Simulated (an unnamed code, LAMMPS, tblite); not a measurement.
**Diamond-structure Si, elastic constant C44**

Reference value: 80.2 GPa (measured, low temperature, no zero-point or thermal correction; as tabulated in Tanner et al. (2021), arXiv:2110.11888).

| level (code) | value (GPa) | cell (Å³/atom) |
|---|---|---|
| Stillinger–Weber Si.sw (LAMMPS) | 56.4 | 20.02 |
| GFN1-xTB (tblite) | (withheld) | 21.99 |
| SNAP Si_Zuo_JPCA2020.snap (LAMMPS) | (withheld) | 20.50 |
| LDA (unnamed code) | 75.5 | 19.70 |
| PBE (unnamed code) | 74.2 | 20.46 |
| r²SCAN (unnamed code) | (withheld) | 20.17 |
| LC-ωPBE (unnamed code) | 91.2 | 19.58 |
| r²SCANh (unnamed code) | 83.2 | 20.09 |
| Hartree–Fock (unnamed code) | 99.3 | 20.86 |

Task: Fill in the missing entries.

Result: 
- GFN1-xTB (tblite), value (GPa): 57.1
- SNAP Si_Zuo_JPCA2020.snap (LAMMPS), value (GPa): 70.8
- r²SCAN (unnamed code), value (GPa): 81.4

Differences against the reference: Stillinger–Weber Si.sw -30 %, GFN1-xTB -29 %, SNAP Si_Zuo_JPCA2020.snap -11.7 %, LDA -5.9 %, PBE -7.5 %, r²SCAN +1.5 %, LC-ωPBE +13.7 %, r²SCANh +3.7 %, Hartree–Fock +24 %.

Leaving aside Stillinger–Weber Si.sw, SNAP Si_Zuo_JPCA2020.snap, which can be fitted to such values or carry a doubt: Nearest, and too close to rank with a margin of 5.0 % (twice that across the reference) picked here for doubts on the reference and the settings, and for temperature and zero-point motion: r²SCAN (+1.5 %), r²SCANh (+3.7 %), LDA (-5.9 %), PBE (-7.5 %). GFN1-xTB (-29 %) and Hartree–Fock (+24 %) lie farthest from it, on opposite sides and too close to rank by the same margin. Within 20 %: LDA, PBE, r²SCAN, LC-ωPBE, r²SCANh. The lowest first-principles rung that does so: DFT without exact exchange (LDA, PBE, r²SCAN).

The measured value isn't corrected to a static lattice, so vibrations enter the comparison.  GFN1-xTB: the method was fitted mainly to molecules. GFN1-xTB: the run uses a supercell at the zone centre in place of a k mesh. Each level is taken at its own relaxed cell. Cutoffs and k meshes differ between the levels. The unnamed code's density-functional and Hartree–Fock values are scalar-relativistic unless marked +SOC, with PAW data made under PBE.

Empirical potentials (Stillinger–Weber Si.sw) are fitted to chosen data, which need not cover the solid at hand: agreement can be built in, and what lay outside the fit can be far off. Machine-learned potentials (SNAP Si_Zuo_JPCA2020.snap) are trained on DFT data, which may include these solids.

Differences are worked out from the printed values.
